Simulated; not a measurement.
**Al₂O (triplet): wave-function methods side by side, def2-QZVPP**

Aim: climb from Hartree-Fock through coupled cluster for Al₂O (triplet) at one geometry and basis, and see what each rung misses.

Method: def2-QZVPP, core rule «outside noble gas», up to 11 orbitals frozen; program: unnamed code, Gaussian basis.

Plan: UHF; ROHF; CCSD(T) on UHF.

2 further runs of the same task are left out: 2 set aside as unsound or not needed.

### 1 The system

The geometry is a PBE0/def2-TZVP stationary point (not a proven minimum).

3 atoms, charge 0, spin multiplicity 3.

Atoms are counted from 1 here; the program's logs count them from 0.

Bond lengths: Al1–Al2 2.555 Å, Al2–O3 1.606 Å. Angles: Al1–Al2–O3 180.0°.

In the tables R marks a restricted open-shell determinant and U an unrestricted one; energies count from the table's Hartree-Fock row.

### 2 UHF

Input file in.yaml:

```yaml
crystal:
  periodic: [false, false, false]
  atoms:
    - {symbol: Al, position_ang: [0.000000, 0.000000, 2.238600]}
    - {symbol: Al, position_ang: [0.000000, 0.000000, -0.316100]}
    - {symbol: O, position_ang: [0.000000, 0.000000, -1.922500]}
basis:
  gaussian: {orbitals: "def2-QZVPP.json"}
magnetization: {spin_polarized: true, initial_magnetization: 2}
hamiltonian: {xc: hf}
output: {orbitals: {seedname: orbitals}}
```

Started as:

```bash
$ dft run in.yaml --threads 1 --pin off --events-out ev --progress --plain --max-ram 2393MiB
```

Log:

```text
Functional definition: HF
  name "HF"
  cite "Fock, Z. Phys. 61, 126 (1930) doi:10.1007/BF01340294"
  parent pbe
  exchange = exact_x
  correlation = 0
1115 factors; their error is unknown
mean field evaluation 1: about -15193.7297 eV, gradient 4.1e1 eV
mean field evaluation 2: about -15125.2632 eV, gradient 1.2e2 eV
mean field evaluation 4: about -15202.2228 eV, gradient 2.5e0 eV
mean field evaluation 8: about -15202.4571 eV, gradient 3.6e-1 eV
mean field evaluation 16: about -15202.5461 eV, gradient 5.5e-3 eV
mean field evaluation 32: about -15202.4430 eV, gradient 4.1e-1 eV
mean field evaluation 64: about -15202.5411 eV, gradient 3.0e-1 eV
mean field evaluation 96: about -15202.5094 eV, gradient 9.4e-2 eV
mean field evaluation 128: about -15200.0273 eV, gradient 5.9e0 eV
mean field evaluation 160: about -15200.4235 eV, gradient 5.3e-1 eV
mean field evaluation 192: about -15202.5397 eV, gradient 1.9e-5 eV
mean field evaluation 224: about -15202.3586 eV, gradient 2.5e-1 eV
mean field evaluation 256: about -15200.5258 eV, gradient 2.9e0 eV
mean field evaluation 288: about -15202.4333 eV, gradient 5.3e-1 eV
mean field evaluation 320: about -15200.0142 eV, gradient 7.4e0 eV
mean field evaluation 352: about -15201.2570 eV, gradient 1.1e0 eV
mean field -15202.54610029 eV, -558.6832645299 hartree, gradient 2.4e-5 eV, S^2 2.020977; 13 other end points of the search recorded, 0 dependent functions left out
reference -15202.54610029 eV, -558.6832645299 hartree; 18, 16 occupied and 179, 181 virtual orbitals, 1115 factors
Total energy: -15202.54610029 eV, -558.6832645299 hartree
```

Run time: 91 s. Hardware: 1 thread of Arm Neoverse V2, shared host; peak memory 0.55 GiB.

From the report: ⟨S²⟩ of the determinant 2.021 (pure triplet: 2.00).

### 3 ROHF

in.yaml: that of step 2 with these lines changed.

```diff
@@ -8,3 +8,3 @@
   gaussian: {orbitals: "def2-QZVPP.json"}
-magnetization: {spin_polarized: true, initial_magnetization: 2}
+magnetization: {spin_polarized: false, initial_magnetization: 2}
 hamiltonian: {xc: hf}
```

The command is unchanged.

Log, cut to the lines that bear on the results:

```text
Functional definition: HF
  name "HF"
  cite "Fock, Z. Phys. 61, 126 (1930) doi:10.1007/BF01340294"
  parent pbe
[...]
1115 factors; their error is unknown
[...]
mean field -15202.46000247 eV, -558.6801004933 hartree, gradient 5.4e-5 eV, S^2 2.000000; 4 other end points of the search recorded, 0 dependent functions left out
reference -15202.46000247 eV, -558.6801004933 hartree; 18, 16 occupied and 179, 181 virtual orbitals, 1115 factors
Total energy: -15202.46000247 eV, -558.6801004933 hartree
```

It took 34 s on 1 thread of Arm Neoverse V2, shared host; peak memory 0.55 GiB.

### 4 CCSD(T) on UHF

in.yaml: that of step 3 with these lines changed.

```diff
@@ -8,4 +8,3 @@
   gaussian: {orbitals: "def2-QZVPP.json"}
-magnetization: {spin_polarized: false, initial_magnetization: 2}
-hamiltonian: {xc: hf}
-output: {orbitals: {seedname: orbitals}}
+magnetization: {spin_polarized: true, initial_magnetization: 2}
+correlation: {method: ccsd_t, electrons: outside_noble_gas}
```

Started as:

```bash
$ dft run in.yaml --threads 4 --pin off --events-out ev --progress --plain --max-ram 9574MiB
```

Log, cut to the lines that bear on the results:

```text
Functional definition: HF
  name "HF"
  cite "Fock, Z. Phys. 61, 126 (1930) doi:10.1007/BF01340294"
  parent pbe
[...]
1188 factors; integrals over basis functions are off by at most 8.5e-4 eV
[...]
mean field -15202.54653431 eV, -558.6832804798 hartree, gradient 2.8e-6 eV, S^2 2.020977; 17 other end points of the search recorded, 0 dependent functions left out
determinant -15202.54653431 eV, -558.6832804798 hartree, with singles and doubles -15213.01063233 eV, -559.0678289892 hartree
determinant -15202.54016911 eV, -558.6830465631 hartree, with singles and doubles -15211.90431648 eV, -559.0271726317 hartree
determinant -15202.51020420 eV, -558.6819453728 hartree, with singles and doubles -15211.95300759 eV, -559.0289619967 hartree
determinant -15202.42041838 eV, -558.6786458046 hartree, with singles and doubles -15211.87510645 eV, -559.0260991828 hartree
determinant -15201.25613349 eV, -558.6358591243 hartree, with singles and doubles -15210.31512332 eV, -558.9687708602 hartree
determinant -15201.17839532 eV, -558.6330022991 hartree, with singles and doubles -15210.68668132 eV, -558.9824253647 hartree
determinant -15200.46966314 eV, -558.6069568719 hartree, with singles and doubles -15209.71531886 eV, -558.9467284529 hartree
determinant -15200.15410064 eV, -558.5953601642 hartree, with singles and doubles -15209.37223151 eV, -558.9341202251 hartree
11 core orbitals not correlated: weight in the atoms' cores, before any rotation towards them, 1.000 or more for the frozen orbitals, at most 0.000 for the correlated occupied ones
reference -15202.54653431 eV, -558.6832804798 hartree; 7, 5 occupied and 179, 181 virtual orbitals, 1188 factors
second order -10.27717557 eV of doubles, -0.00000000 eV of singles
cycle   1  -10.25269310 eV  change   -6.9e-1 eV  update   3.2e-2
[...]
cycle  13  -10.29985200 eV  change    2.5e-6 eV  update   1.4e-5
perturbative correction -0.63991057 eV, -0.0235162796 hartree
Total energy: -15213.48629688 eV, -559.0853093391 hartree
```

Wall time 1.7 min (4 threads of Arm Neoverse V2, shared host); peak memory 2.4 GiB.

From the report: ⟨S²⟩ of the determinant 2.021 (pure triplet: 2.00); correlation -10.9398 eV; T1 0.041; largest double amplitude 0.06.

### 5 Misses and costs

No level here is safe as a reference; UCCSD(T) serves as a yardstick only. 

Differences are taken before rounding.

```
  method  energy from the lowest ROHF (kcal/mol)  from UCCSD(T) (kcal/mol)     time
     ROHF                                   0.00                   +254.27         
     UHF                                  -2.00                   +252.28         
    UMP2                                -238.99                    +15.28         
   UCCSD                                -239.52                    +14.76         
UCCSD(T)                                -254.27                         0  1.7 min
```

### 6 Outcome

| quantity | value |
| --- | --- |
| UCCSD(T) from the ROHF energy | -11.0263 eV |
| UMP2 from UCCSD(T) | +15.28 kcal/mol |
